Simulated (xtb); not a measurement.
# C2H7N (dimethylamine): GFN1-xTB

Aim: an optimisation with harmonic vibrations of C2H7N (dimethylamine). 

Program for the calculation: xtb 6.7.1.

3 further runs of the same task are left out: 3 set aside as unsound or not needed.

### 1 Starting point

The species is C2H7N (10 atoms), meant as a singlet with charge 0. As SMILES, `CNC`. The shape is that of a PBE0-D4/def2-TZVP optimisation. The run starts from this shape.

Bond lengths: C1–N2 1.445 Å, N2–C3 1.445 Å, C1–H4 1.092 Å, C1–H5 1.094 Å, C1–H6 1.104 Å, N2–H7 1.011 Å, C3–H8 1.094 Å, C3–H9 1.092 Å, C3–H10 1.104 Å. Some angles: C1–N2–C3 112.8°, C1–N2–H7 109.8°, C3–N2–H7 109.8°, N2–C1–H4 110.0°, N2–C1–H5 109.4°, N2–C1–H6 114.0°, N2–C3–H8 109.4°, N2–C3–H9 110.0°, N2–C3–H10 114.0°, H4–C1–H5 107.5°.

### 2 An optimisation with harmonic vibrations at GFN1-xTB

.CHRG reads:

```
0
```

.UHF reads:

```
0
```

input.xyz reads:

```xyz
10

C     -0.85670000     0.40730000    -0.74880000
N     -0.45990000    -0.17440000     0.51250000
C      0.94580000    -0.50390000     0.55850000
H     -1.91060000     0.69050000    -0.71400000
H     -0.74070000    -0.33480000    -1.54450000
H     -0.26840000     1.29510000    -1.03890000
H     -0.68910000     0.45690000     1.26860000
H      1.15830000    -1.29480000    -0.16710000
H      1.20740000    -0.88570000     1.54750000
H      1.61370000     0.34370000     0.32620000
```

Started as:

```
xtb input.xyz --gfn 1 --ohess vtight | tee input.out
```

Q: Predict the results. Wanted: total energy at the end; dipole moment; HOMO energy; LUMO energy; HOMO–LUMO gap; dispersion energy; lowest harmonic wavenumber; highest harmonic wavenumber; zero-point energy.

Computed results:

Level: GFN1-xTB.

| quantity | value |
| --- | --- |
| total energy at the end | -11.19184 Eh |
| dipole moment | 1.70 D |
| HOMO energy | -10.70 eV |
| LUMO energy | -3.43 eV |
| HOMO–LUMO gap | 7.27 eV |
| dispersion energy | -5.75 kJ/mol |
| lowest harmonic wavenumber | 177 cm⁻¹ |
| highest harmonic wavenumber | 3391 cm⁻¹ |
| zero-point energy | 238.6 kJ/mol |

In words: At the final geometry: Bond lengths: C1–N2 1.462 Å, N2–C3 1.462 Å, C1–H4 1.091 Å, C1–H5 1.091 Å, C1–H6 1.098 Å, N2–H7 1.020 Å, C3–H8 1.091 Å, C3–H9 1.091 Å, C3–H10 1.098 Å. Some angles: C1–N2–C3 111.5°, C1–N2–H7 107.5°, C3–N2–H7 107.5°, N2–C1–H4 108.4°, N2–C1–H5 109.4°, N2–C1–H6 111.9°, N2–C3–H8 109.4°, N2–C3–H9 108.4°, N2–C3–H10 111.9°, H4–C1–H5 109.0°. All 24 modes are real, so the shape is a minimum at this level. The measured dipole moment is 1.03 D (NIST CCCBDB); the computed value is 0.67 D (65 %) too high.

**Sources of the measured values.**

NIST CCCBDB quotes, for the gas: dipole moment 1.03 D.

Timing: the xtb run behind this (10 atoms in its input) took 0.36 s of wall time on one thread of Intel Xeon Platinum 8375C (Ice Lake). The host was shared with other jobs, which can slow a run.
